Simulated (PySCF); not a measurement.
# One shape, several levels: C2H2Cl2 (cis-1,2-Dichloroethene)

Wanted: a comparison of 6 runs (BHLYP/6-311+G**, PBE/6-311+G**, SVWN5/6-311+G**, r2SCAN/6-311+G**, revPBE/6-311+G**, wB97M-V/6-311+G**) of C2H2Cl2 (cis-1,2-Dichloroethene). The job is set up through a Python script.

The results are computed with PySCF 2.14.0.

## (1) Starting point

C2H2Cl2: 6 atoms, total charge 0, spin state singlet. SMILES: `Cl/C=C\Cl`. The coordinates come from a PBE0-D4/def2-TZVP relaxation.

Bond lengths: Cl1–C2 1.705 Å, C2–C3 1.324 Å, C3–Cl4 1.705 Å, C2–H5 1.082 Å, C3–H6 1.082 Å. Angles: Cl1–C2–C3 124.9°, C2–C3–Cl4 124.9°, Cl1–C2–H5 114.8°, C3–C2–H5 120.4°, C2–C3–H6 120.4°, Cl4–C3–H6 114.8°.

## (2) The energy at BHLYP/6-311+G(d,p) (run 1)

Input file calc.py:

```python
from pyscf import gto, dft

molecule = gto.M(
    atom='''
Cl     0.715370    -1.874620    -0.448160
C      0.641760    -0.223420    -0.028920
C     -0.475600     0.475660     0.100770
Cl    -2.046720    -0.146510    -0.127570
H      1.602850     0.246110     0.133560
H     -0.437660     1.522780     0.370320
''',
    spin=0,
    basis='6-311+g**',
    max_memory=1860,
    charge=0,
    verbose=3,
)

ks = dft.RKS(molecule)
ks.xc = 'bhandhlyp'
ks.conv_tol = 1e-10
ks.grids.level = 5
ks.kernel()
if not ks.converged:
    ks = ks.newton().run(ks.mo_coeff, ks.mo_occ)

e_final = ks.e_tot
print('Final energy', e_final)
```

Launch:

```bash
$ OMP_NUM_THREADS=1 python calc.py
```

What it wrote:

```text
converged SCF energy = -997.77424785113
Final energy -997.7742478511298
```

Run time: 20 s. Hardware: 1 thread of Arm Neoverse V2, shared host; peak memory 0.63 GiB.

## (3) The energy at PBE/6-311+G(d,p) (run 2)

Input file calc.py:

```python
from pyscf import gto, dft

mol = gto.Mole()
mol.atom = [
    ('Cl', (0.715370, -1.874620, -0.448160)),
    ('C', (0.641760, -0.223420, -0.028920)),
    ('C', (-0.475600, 0.475660, 0.100770)),
    ('Cl', (-2.046720, -0.146510, -0.127570)),
    ('H', (1.602850, 0.246110, 0.133560)),
    ('H', (-0.437660, 1.522780, 0.370320)),
]
mol.verbose = 3
mol.max_memory = 1860
mol.basis = '6-311+g**'
mol.spin = 0
mol.build()

calc0 = dft.RKS(mol, xc='pbe')
calc0.grids.level = 5
calc0.conv_tol = 1e-10
calc0.kernel()
if not calc0.converged:
    calc0 = calc0.newton().run(calc0.mo_coeff, calc0.mo_occ)

energy = calc0.e_tot
print('Final energy', energy)
```

Launch:

```bash
$ OMP_NUM_THREADS=1 python calc.py
```

What it wrote:

```text
converged SCF energy = -997.3531383841
Final energy -997.3531383841002
```

It took 17 s on 1 thread of Arm Neoverse V2, shared host; peak memory 0.63 GiB.

## (4) A single-point energy at SVWN5/6-311+G(d,p) (run 3)

Input file input.py:

```python
# cis-1,2-Dichloroethene
from pyscf import gto, dft

mol = gto.Mole()
mol.atom = '''
Cl     1.351853    -3.542518    -0.846900
C      1.212751    -0.422203    -0.054651
C     -0.898754     0.898867     0.190428
Cl    -3.867740    -0.276864    -0.241072
H      3.028948     0.465080     0.252392
H     -0.827058     2.877637     0.699803
'''
mol.spin = 0
mol.verbose = 4
mol.unit = 'bohr'
mol.max_memory = 1860
mol.basis = '6-311+g**'
mol.build()

mf = dft.RKS(mol, xc='svwn')
mf.conv_tol = 1e-10
mf.grids.level = 5
mf.kernel()
if not mf.converged:
    mf = mf.newton().run(mf.mo_coeff, mf.mo_occ)

e_final = mf.e_tot
print('Final energy', e_final)
```

Launch:

```bash
$ OMP_NUM_THREADS=1 python input.py
```

What it wrote:

```text
PySCF version 2.14.0

[INPUT] num. atoms = 6
[INPUT] num. electrons = 48
[INPUT] charge = 0
[INPUT] spin (= nelec alpha-beta = 2S) = 0
[INPUT] symmetry False subgroup None
[INPUT] Mole.unit = bohr
[INPUT] Symbol           X                Y                Z      unit          X                Y                Z       unit  Magmom
[INPUT]  1 Cl     0.715369800114  -1.874619794874  -0.448160179928 AA    1.351853000000  -3.542518000000  -0.846900000000 Bohr   0.0
[INPUT]  2 C      0.641760191720  -0.223420205982  -0.028920063754 AA    1.212751000000  -0.422203000000  -0.054651000000 Bohr   0.0
[INPUT]  3 C     -0.475600135023   0.475659932048   0.100770157921 AA   -0.898754000000   0.898867000000   0.190428000000 Bohr   0.0
[INPUT]  4 Cl    -2.046719865764  -0.146510119324  -0.127569808591 AA   -3.867740000000  -0.276864000000  -0.241072000000 Bohr   0.0
[INPUT]  5 H      1.602850254662   0.246109737255   0.133560094619 AA    3.028948000000   0.465080000000   0.252392000000 Bohr   0.0
[INPUT]  6 H     -0.437660245709   1.522779921700   0.370319799733 AA   -0.827058000000   2.877637000000   0.699803000000 Bohr   0.0

nuclear repulsion = 186.116420121752
number of shells = 56
number of NR pGTOs = 190
number of NR cGTOs = 116
basis = 6-311+g**
ecp = {}

******** <class 'pyscf.dft.rks.RKS'> ********
method = RKS
initial guess = minao
damping factor = 0
level_shift factor = 0
DIIS = <class 'pyscf.scf.diis.CDIIS'>
diis_start_cycle = 1
diis_space = 8
diis_damp = 0
SCF conv_tol = 1e-10
SCF conv_tol_grad = None
SCF max_cycles = 50
direct_scf = True
direct_scf_tol = 1e-13
XC library pyscf.dft.libxc version 7.0.0
    S. Lehtola, C. Steigemann, M. J.T. Oliveira, and M. A.L. Marques.,  SoftwareX 7, 1–5 (2018)
XC functionals = svwn
    P. A. M. Dirac.,  Math. Proc. Cambridge Philos. Soc. 26, 376 (1930)
    F. Bloch.,  Z. Phys. 57, 545 (1929)
    S. H. Vosko, L. Wilk, and M. Nusair.,  Can. J. Phys. 58, 1200 (1980)
radial grids:
    Treutler-Ahlrichs [JCP 102, 346 (1995); DOI:10.1063/1.469408] (M4) radial grids

becke partition: Becke, JCP 88, 2547 (1988); DOI:10.1063/1.454033
pruning grids: <function nwchem_prune>
grids dens level: 5
symmetrized grids: False
atomic radii adjust function: <function treutler_atomic_radii_adjust>
small_rho_cutoff = 0
Set gradient conv threshold to 1e-05
Initial guess from minao.
tot grids = 219136
init E= -994.480400661548
  HOMO = -0.27435933832482  LUMO = -0.0894970819420845  gap/eV = 5.03036
cycle= 1 E= -994.143693376895  delta_E= 0.337  |g|= 0.341  |ddm|= 2.85
  HOMO = -0.202894412995266  LUMO = -0.0318067756089091  gap/eV = 4.65553
cycle= 2 E= -994.144183649105  delta_E= -0.00049  |g|= 0.244  |ddm|= 1.16
  HOMO = -0.247312406311398  LUMO = -0.0768018897566446  gap/eV = 4.63983
cycle= 3 E= -994.155526659785  delta_E= -0.0113  |g|= 0.134  |ddm|= 0.714
  HOMO = -0.237584667448301  LUMO = -0.0604340907693385  gap/eV = 4.82051
cycle= 4 E= -994.15921823511  delta_E= -0.00369  |g|= 0.0604  |ddm|= 0.284
  HOMO = -0.236586959808777  LUMO = -0.0622839066701986  gap/eV = 4.74303
cycle= 5 E= -994.16015160828  delta_E= -0.000933  |g|= 0.006  |ddm|= 0.171
  HOMO = -0.236728989027957  LUMO = -0.0622959767034857  gap/eV = 4.74656
cycle= 6 E= -994.160159150551  delta_E= -7.54e-06  |g|= 0.00135  |ddm|= 0.0173
  HOMO = -0.236633860014447  LUMO = -0.06225947109583  gap/eV = 4.74497
cycle= 7 E= -994.160159630376  delta_E= -4.8e-07  |g|= 0.00011  |ddm|= 0.00411
  HOMO = -0.236634663302358  LUMO = -0.0622597924248325  gap/eV = 4.74498
cycle= 8 E= -994.160159633056  delta_E= -2.68e-09  |g|= 3.01e-05  |ddm|= 0.000477
  HOMO = -0.236634088224751  LUMO = -0.0622576682393989  gap/eV = 4.74502
cycle= 9 E= -994.160159633324  delta_E= -2.67e-10  |g|= 9.83e-06  |ddm|= 0.000204
  HOMO = -0.23663435716929  LUMO = -0.0622579474339203  gap/eV = 4.74502
cycle= 10 E= -994.160159633337  delta_E= -1.36e-11  |g|= 6.4e-06  |ddm|= 2.64e-05
  HOMO = -0.236634696639348  LUMO = -0.0622583823897135  gap/eV = 4.74502
Extra cycle  E= -994.160159633267  delta_E= 7.05e-11  |g|= 1.79e-05  |ddm|= 2.64e-05
converged SCF energy = -994.160159633267
Final energy -994.1601596332667
```

Wall time 12 s (1 thread of Arm Neoverse V2, shared host); peak memory 0.43 GiB.

Runs 4 to 5 aren't shown in full; the table further down has their settings and results.

## (5) The energy at wB97M-V/6-311+G(d,p) (run 6)

Input file job.py:

```python
from pyscf import gto, dft

mol = gto.M(
    atom='''
Cl       0.715370      -1.874620      -0.448160
C        0.641760      -0.223420      -0.028920
C       -0.475600       0.475660       0.100770
Cl      -2.046720      -0.146510      -0.127570
H        1.602850       0.246110       0.133560
H       -0.437660       1.522780       0.370320
''',
    basis='6-311+g**',
    spin=0,
    max_memory=1860,
    charge=0,
    verbose=4,
)

mf = dft.RKS(mol, xc='wb97m-v')
mf.nlcgrids.level = 1
mf.grids.level = 5
mf.conv_tol = 1e-10
mf.kernel()
if not mf.converged:
    mf = mf.newton().run(mf.mo_coeff, mf.mo_occ)

etot = mf.e_tot
print('Final energy', etot)
```

Launch:

```bash
$ OMP_NUM_THREADS=1 python job.py
```

What it wrote:

```text
PySCF version 2.14.0

[... 84 lines left out ...]
converged SCF energy = -997.748456694743
Final energy -997.7484566947426
```

Run time: 82 s. Hardware: 1 thread of Arm Neoverse V2, shared host; peak memory 0.69 GiB.

## (6) All runs side by side

| run | level | nlc grid | energy (Eh) | dipole moment (D) | HOMO energy (eV) | LUMO energy (eV) | wall time |
| --- | --- | --- | --- | --- | --- | --- | --- |
| 1 | BHLYP/6-311+G** | – | -997.774248 | 2.01 | -8.48 | 0.53 | 20 s |
| 2 | PBE/6-311+G** | – | -997.353138 | 1.74 | -6.28 | -1.47 | 17 s |
| 3 | SVWN5/6-311+G** | – | -994.160160 | 1.76 | -6.44 | -1.69 | 12 s |
| 4 | r2SCAN/6-311+G** | – | -997.717082 | 1.85 | -6.51 | -1.30 | 37 s |
| 5 | revPBE/6-311+G** | – | -997.640254 | 1.74 | -6.22 | -1.39 | 17 s |
| 6 | wB97M-V/6-311+G** | 1 | -997.748457 | 1.93 | -9.61 | 1.00 | 82 s |

## (7) Results

| quantity | value |
| --- | --- |
| run 6: total energy | -997.74846 Eh |
| run 6: dipole moment | 1.93 D |
| run 6: HOMO energy | -9.61 eV |
| run 6: LUMO energy | 1.00 eV |
| run 6: HOMO–LUMO gap | 10.61 eV |

The dipole moment (its size) runs from 1.74 D (revPBE/6-311+G**) to 2.01 D (BHLYP/6-311+G**). The HOMO–LUMO gap runs from 4.75 eV (SVWN5/6-311+G**) to 10.61 eV (wB97M-V/6-311+G**). Totals of different functionals can't be ranked against each other. All runs together took 3.1 min, the longest 82 s.
